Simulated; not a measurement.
According to PBEsol (plane waves, PAW), Fe₂O₃ in the corundum structure (R-3c) relaxes to a = 4.698 Å, c = 13.184 Å. Fe has 6 nearest neighbours from 1.87 Å (octahedral). Against the elements it lies at -1.27 eV/atom, with no fitted shifts.

Electronic character: metallic (no gap). The magnetic state found is ferromagnetic. The net moment is 0.40 μB per atom.

The bulk modulus is 289 GPa.

Measured, for comparison: gap (eV) 2.60 [photoemission and inverse photoemission; temperature not stated; as given in Gareth S. Parkinson, Surface Science Reports (2016), arXiv:1602.06774] against 0.00; a (Å) 5.034 [room temperature; as given in Haibo Guo, Amanda S. Barnard, Physical Review B (2011), arXiv:1101.3105] against 4.698; c (Å) 13.752 [room temperature; as given in Haibo Guo, Amanda S. Barnard, Physical Review B (2011), arXiv:1101.3105] against 13.184. The calculation is for a static lattice.

The cell was relaxed with PBEsol under the symmetry of its start. Spin order of the final state: ferromagnetic, chosen from 5 collinear starts compared on coarse meshes (ties went to the first, and starts can fall back to one state), not a proven ground state. Textbook magnetic order: antiferromagnetic. The volume lies 16 % below the measured one (room temperature; 300 K; as given in Stixrude, Lithgow-Bertelloni (2024), HeFESTo parameters 010123, as shipped in burnman 2.1.0). No Hubbard U is applied. The references are the lowest solids computed at this level, not always the standard phases (solids in place of the gases).

Potentials: the later of the program's two PAW sets.
